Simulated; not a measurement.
**BH2− (singlet): one geometry, many settings at distance B1–H2 = 2.744 Å**

Aim: run BH2− (singlet) at one geometry under a spread of methods and options, and see what each costs and gives.

The runs use an electronic-structure code, Gaussian basis; the settings change from run to run.

16 further runs of the same task are left out: 2 for a known fault of the program, 13 that didn't finish, 1 set aside as unsound or not needed.

## Step 1: What is computed

The geometry derives from a PBE0/def2-TZVPD stationary point (not a proven minimum). One bond is set to the value named and the two fragments are kept rigid.

3 atoms, charge -1, spin multiplicity 1.

Atoms are counted from 1 here; the program's logs count them from 0.

Bond lengths: B1–H3 1.247 Å.

Geometry (Å):

```xyz
3
charge -1, multiplicity 1
B     0.0000   -0.1974    0.0914
H     0.0000    1.5298   -2.0408
H     0.0000    0.5876    1.0605
```

## Step 2: BCCD on UHF/6-31++G**

File in.yaml:

```yaml
crystal:
  periodic: [false, false, false]
  atoms:
    - {symbol: B, position_ang: [0.000000, -0.197406, 0.091401]}
    - {symbol: H, position_ang: [0.000000, 1.529768, -2.040829]}
    - {symbol: H, position_ang: [0.000000, 0.587576, 1.060477]}
basis:
  gaussian: {orbitals: "6-31++G**"}
total_charge: -1
magnetization: {spin_polarized: true, initial_magnetization: 0}
correlation: {method: bccd, electrons: outside_noble_gas}
```

Run with:

```console
dft run in.yaml --threads 1 --pin off --events-out ev --progress --plain --max-ram 2393MiB
```

The log of the run, shortened:

```text
Functional definition: HF
  name "HF"
  cite "Fock, Z. Phys. 61, 126 (1930) doi:10.1007/BF01340294"
  parent pbe
[...]
277 factors; integrals over basis functions are off by at most 8.6e-4 eV
[...]
mean field -697.54693118 eV, -25.6343769066 hartree, gradient 3.1e-6 eV, S^2 0.511227; 10 other end points of the search recorded, 0 dependent functions left out
determinant -697.54693118 eV, -25.6343769066 hartree, with singles and doubles -700.40087222 eV, -25.7392573053 hartree
determinant -696.92078852 eV, -25.6113665882 hartree, with singles and doubles -699.38429670 eV, -25.7018988440 hartree
1 core orbitals not correlated: weight in the atoms' cores, before any rotation towards them, 1.000 or more for the frozen orbitals, at most 0.000 for the correlated occupied ones
reference -697.54693118 eV, -25.6343769066 hartree; 3, 3 occupied and 27, 27 virtual orbitals, 277 factors
second order -1.97006380 eV of doubles, -0.00000000 eV of singles
cycle   1  -2.89811874 eV  change   -2.0e-1 eV  update   4.4e-2
[...]
cycle  21  -2.95344399 eV  change    2.6e-6 eV  update   6.9e-6
Total energy: -700.50037517 eV, -25.7429139714 hartree
```

Wall time 1.3 s (1 thread of Arm Neoverse V1, shared host).

From the report: ⟨S²⟩ of the determinant 0.511 (pure singlet: 0.00); correlation -2.9534 eV; largest double amplitude 0.11. The determinant is far from a pure spin state, so its energy mixes those of several spin states (harmless only where they are near-degenerate, as at dissociation).

## Step 3: CCSDT(Q)/B on RHF/6-31G*

File in.yaml:

```yaml
crystal:
  periodic: [false, false, false]
  atoms:
    - {symbol: B, position_ang: [0.000000, -0.197406, 0.091401]}
    - {symbol: H, position_ang: [0.000000, 1.529768, -2.040829]}
    - {symbol: H, position_ang: [0.000000, 0.587576, 1.060477]}
basis:
  gaussian: {orbitals: "6-31G*"}
total_charge: -1
magnetization: {spin_polarized: false}
correlation: {method: ccsdt_q_b, electrons: all, diis_vectors: 12}
output: {forces: true}
```

The command is unchanged.

The log of the run, shortened:

```text
Functional definition: HF
  name "HF"
  cite "Fock, Z. Phys. 61, 126 (1930) doi:10.1007/BF01340294"
  parent pbe
[...]
326 factors; integrals over basis functions are off by at most 1.4e-7 eV
[...]
mean field -696.14764883 eV, -25.5829542286 hartree, gradient 1.7e-6 eV, S^2 0.000000; 0 other end points of the search recorded, 0 dependent functions left out; unrestricted orbitals would lower it
reference -696.14764883 eV, -25.5829542286 hartree; 4, 4 occupied and 15, 15 virtual orbitals, 326 factors
second order -2.01724854 eV of doubles, -0.00000000 eV of singles
cycle   1  -2.45759889 eV  change   -4.4e-1 eV  update   1.0e-1
[...]
cycle  18  -3.02541728 eV  change    1.5e-8 eV  update   6.0e-7
perturbative correction 0.00224567 eV, 0.0000825268 hartree
[...]
Total energy: -699.17082044 eV, -25.6940537360 hartree
Atom 0 at     0.000000    -0.197406     0.091401 Å, force    -0.000000    -0.120460    -1.058189 eV/Å
Atom 1 at     0.000000     1.529768    -2.040829 Å, force     0.000000    -0.522944     0.963588 eV/Å
Atom 2 at     0.000000     0.587576     1.060477 Å, force    -0.000000     0.643404     0.094601 eV/Å
Dipole moment:     0.000000    -0.245803     0.841345 e Å
```

It took 3.5 s on 1 thread of Arm Neoverse V1, shared host.

From the report: correlation -3.0232 eV; T1 0.055; largest double amplitude 0.24.

## Step 4: CCSDT(Q)/B/def2-SVP

in.yaml: that of step 3 with these lines changed.

```diff
@@ -7,6 +7,9 @@
 basis:
-  gaussian: {orbitals: "6-31G*"}
+  gaussian: {orbitals: def2-SVP}
 total_charge: -1
 magnetization: {spin_polarized: false}
-correlation: {method: ccsdt_q_b, electrons: all, diis_vectors: 12}
+hamiltonian: {xc: {name: r2SCAN}}
+correlation: {method: ccsdt_q_b, electrons: outside_noble_gas}
+accuracy: high
+scf: {lower_state_search: full}
 output: {forces: true}
```

Same command.

The log of the run, shortened:

```text
Functional definition: r2SCAN
  name "r2SCAN"
  cite "Furness, Kaplan, Ning, Perdew & Sun, J. Phys. Chem. Lett. 11, 8208 (2020) doi:10.1021/acs.jpclett.0c02405"
  cite "Furness, Kaplan, Ning, Perdew & Sun, J. Phys. Chem. Lett. 11, 9248 (2020) doi:10.1021/acs.jpclett.0c03077"
  parent r2scan
[...]
453 factors; integrals over basis functions are off by at most 2.4e-9 eV
[...]
mean field -701.52376857 eV, -25.7805229850 hartree, gradient 8.4e-9 eV, S^2 0.000000; 0 other end points of the search recorded, 0 dependent functions left out; unrestricted orbitals would lower it
[...]
1 core orbitals not correlated: weight in the atoms' cores, before any rotation towards them, 1.000 or more for the frozen orbitals, at most 0.000 for the correlated occupied ones
reference -695.85515883 eV, -25.5722054195 hartree; 3, 3 occupied and 20, 20 virtual orbitals, 453 factors
second order -2.67325420 eV of doubles, -0.25207979 eV of singles
cycle   1  -3.19383591 eV  change   -2.9e-1 eV  update   1.1e-1
[...]
cycle  28  -3.70787693 eV  change  -6.7e-10 eV  update  5.2e-10
perturbative correction -0.00318449 eV, -0.0001170277 hartree
[...]
Total energy: -699.56622025 eV, -25.7085844110 hartree
Atom 0 at     0.000000    -0.197406     0.091401 Å, force    -0.000000    -0.096393    -0.899852 eV/Å
Atom 1 at     0.000000     1.529768    -2.040829 Å, force     0.000000    -0.470846     0.899267 eV/Å
Atom 2 at     0.000000     0.587576     1.060477 Å, force     0.000000     0.567239     0.000585 eV/Å
Dipole moment:    -0.000000    -0.204674     0.902266 e Å
```

Wall time 6.5 s (1 thread of Arm Neoverse V1, shared host).

From the report: correlation -3.7111 eV; T1 0.012; largest double amplitude 0.22. The orbitals are Kohn-Sham ones, so correlation energy and T1 don't compare with those on Hartree-Fock orbitals.

## Step 5: CCSD(T) on RHF/6-31++G**

File in.yaml:

```yaml
crystal:
  periodic: [false, false, false]
  atoms:
    - {symbol: B, position_ang: [0.000000, -0.197406, 0.091401]}
    - {symbol: H, position_ang: [0.000000, 1.529768, -2.040829]}
    - {symbol: H, position_ang: [0.000000, 0.587576, 1.060477]}
basis:
  gaussian: {orbitals: "6-31++G**"}
total_charge: -1
magnetization: {spin_polarized: false}
correlation: {method: ccsd_t, electrons: outside_noble_gas}
scf: {omitted_lower_state_checks: [cluster_reference]}
```

The command is unchanged.

The log of the run, shortened:

```text
Functional definition: HF
  name "HF"
  cite "Fock, Z. Phys. 61, 126 (1930) doi:10.1007/BF01340294"
  parent pbe
[...]
277 factors; integrals over basis functions are off by at most 8.6e-4 eV
[...]
mean field -697.36843209 eV, -25.6278171860 hartree, gradient 5.2e-6 eV, S^2 0.000000; 6 other end points of the search recorded, 0 dependent functions left out; unrestricted orbitals would lower it
1 core orbitals not correlated: weight in the atoms' cores, before any rotation towards them, 1.000 or more for the frozen orbitals, at most 0.000 for the correlated occupied ones
reference -697.36843209 eV, -25.6278171860 hartree; 3, 3 occupied and 27, 27 virtual orbitals, 277 factors
second order -2.26784008 eV of doubles, -0.00000000 eV of singles
cycle   1  -2.75714564 eV  change   -4.9e-1 eV  update   8.9e-2
[...]
cycle  15  -3.14802233 eV  change    1.6e-6 eV  update   1.6e-6
perturbative correction -0.10026881 eV, -0.0036848107 hartree
Total energy: -700.61672323 eV, -25.7471896835 hartree
Checks for a lower state left out: cluster_reference
```

It took 0.33 s on 1 thread of Arm Neoverse V1, shared host.

From the report: correlation -3.2483 eV; T1 0.043; largest double amplitude 0.13.

## Step 6: CCSDT on RHF/cc-pVTZ

in.yaml: that of step 5 with these lines changed.

```diff
@@ -7,6 +7,7 @@
 basis:
-  gaussian: {orbitals: "6-31++G**"}
+  gaussian: {orbitals: cc-pVTZ, fitting: {mean_field: def2-universal-jkfit}}
 total_charge: -1
 magnetization: {spin_polarized: false}
-correlation: {method: ccsd_t, electrons: outside_noble_gas}
+correlation: {method: ccsdt, electrons: valence, diis_vectors: 4}
 scf: {omitted_lower_state_checks: [cluster_reference]}
+output: {forces: true}
```

Same command.

The log of the run, shortened:

```text
Functional definition: HF
  name "HF"
  cite "Fock, Z. Phys. 61, 126 (1930) doi:10.1007/BF01340294"
  parent pbe
[...]
111 factors; integrals over basis functions are off by at most 1.5e0 eV
[...]
mean field -697.28739590 eV, -25.6248391611 hartree, gradient 1.9e-6 eV, S^2 0.000000; 0 other end points of the search recorded, 0 dependent functions left out; unrestricted orbitals would lower it
1 core orbitals not correlated: weight in the atoms' cores, before any rotation towards them, 1.000 or more for the frozen orbitals, at most 0.000 for the correlated occupied ones
reference -697.28739590 eV, -25.6248391611 hartree; 3, 3 occupied and 54, 54 virtual orbitals, 111 factors
second order -2.86660578 eV of doubles, -0.00000000 eV of singles
cycle   1  -3.41155903 eV  change   -5.4e-1 eV  update   9.8e-2
[...]
cycle  24  -3.99548530 eV  change   -1.1e-7 eV  update   3.2e-7
[...]
Total energy: -701.28288120 eV, -25.7716705376 hartree
Atom 0 at     0.000000    -0.197406     0.091401 Å, force     0.000000     0.028370    -0.711611 eV/Å
Atom 1 at     0.000000     1.529768    -2.040829 Å, force     0.000000    -0.457170     0.882758 eV/Å
Atom 2 at     0.000000     0.587576     1.060477 Å, force    -0.000000     0.428800    -0.171147 eV/Å
Dipole moment:     0.000000    -0.311163     1.014501 e Å
Checks for a lower state left out: cluster_reference
```

Wall time 30 s (1 thread of Arm Neoverse V1, shared host); peak memory 0.26 GiB.

From the report: correlation -3.9955 eV; T1 0.055; largest double amplitude 0.19.

## Step 7: CCSDT(Q) on UHF/def2-SVPD

File in.yaml:

```yaml
crystal:
  periodic: [false, false, false]
  atoms:
    - {symbol: B, position_ang: [0.000000, -0.197406, 0.091401]}
    - {symbol: H, position_ang: [0.000000, 1.529768, -2.040829]}
    - {symbol: H, position_ang: [0.000000, 0.587576, 1.060477]}
basis:
  gaussian: {orbitals: def2-SVPD, fitting: {mean_field: def2-universal-jkfit}}
total_charge: -1
magnetization: {spin_polarized: true, initial_magnetization: 0}
correlation: {method: ccsdt_q, electrons: valence}
scf: {lower_state_search: off}
output: {forces: true}
```

Launched as before.

The log of the run, shortened:

```text
Functional definition: HF
  name "HF"
  cite "Fock, Z. Phys. 61, 126 (1930) doi:10.1007/BF01340294"
  parent pbe
[...]
111 factors; integrals over basis functions are off by at most 6.2e-1 eV
[...]
mean field -696.61569884 eV, -25.6001547494 hartree, gradient 2.3e-6 eV, S^2 0.843890; 2 other end points of the search recorded, 0 dependent functions left out
1 core orbitals not correlated: weight in the atoms' cores, before any rotation towards them, 1.000 or more for the frozen orbitals, at most 0.000 for the correlated occupied ones
reference -696.61569884 eV, -25.6001547494 hartree; 3, 3 occupied and 32, 32 virtual orbitals, 111 factors
second order -2.11187747 eV of doubles, -0.00000000 eV of singles
cycle   1  -2.61541413 eV  change   -5.0e-1 eV  update   8.2e-2
[...]
cycle  39  -3.44784533 eV  change    7.8e-8 eV  update   1.8e-7
perturbative correction -0.01027629 eV, -0.0003776468 hartree
[...]
Total energy: -700.07382047 eV, -25.7272383751 hartree
Atom 0 at     0.000000    -0.197406     0.091401 Å, force    -0.000000    -0.046141    -0.800149 eV/Å
Atom 1 at     0.000000     1.529768    -2.040829 Å, force    -0.000000    -0.458933     0.891438 eV/Å
Atom 2 at     0.000000     0.587576     1.060477 Å, force     0.000001     0.505074    -0.091288 eV/Å
Dipole moment:    -0.000458    -0.288965     0.971569 e Å
Checks for a lower state left out: starts, cluster_reference, orbital_swaps, neighbouring_geometries, increment
```

It took 44 s on 1 thread of Arm Neoverse V1, shared host; peak memory 0.63 GiB.

From the report: ⟨S²⟩ of the determinant 0.844 (pure singlet: 0.00); correlation -3.4581 eV; T1 0.174; largest double amplitude 0.11. The determinant is far from a pure spin state, so its energy mixes those of several spin states (harmless only where they are near-degenerate, as at dissociation).

## Step 8: All runs side by side

Where basis and cores are those of an earlier FCI/6-31++G** run (-700.6536 eV), and the state is the same kind, the miss against it is given.

```
                                   level         correlated  functions  energy (eV)  from FCI (meV)    time
                   BCCD on UHF/6-31++G**  outside noble gas         31    -700.5004           153.3   1.3 s
                CCSDT(Q)/B on RHF/6-31G*                all         19    -699.1708                   3.5 s
CCSDT(Q)/B/def2-SVP (on r2SCAN orbitals)  outside noble gas         24    -699.5662                   6.5 s
                CCSD(T) on RHF/6-31++G**  outside noble gas         31    -700.6167            36.9  0.33 s
                    CCSDT on RHF/cc-pVTZ            valence         58    -701.2829                    30 s
               CCSDT(Q) on UHF/def2-SVPD            valence         36    -700.0738                    44 s
```

## Step 9: Summary of results

| quantity | value |
| --- | --- |
| runs | 6 |
| quickest | CCSD(T) on RHF/6-31++G**, 0.33 s |
| slowest | CCSDT(Q) on UHF/def2-SVPD, 44 s |

In words: Total energies in different bases, with other cores or another treatment of relativity can't be set against each other. CCSDT(Q) on UHF/def2-SVPD took 132 times as long as CCSD(T) on RHF/6-31++G**; the jobs differ in more than the method. Among the correlated runs with a miss given, it spans +37 to +153 meV.
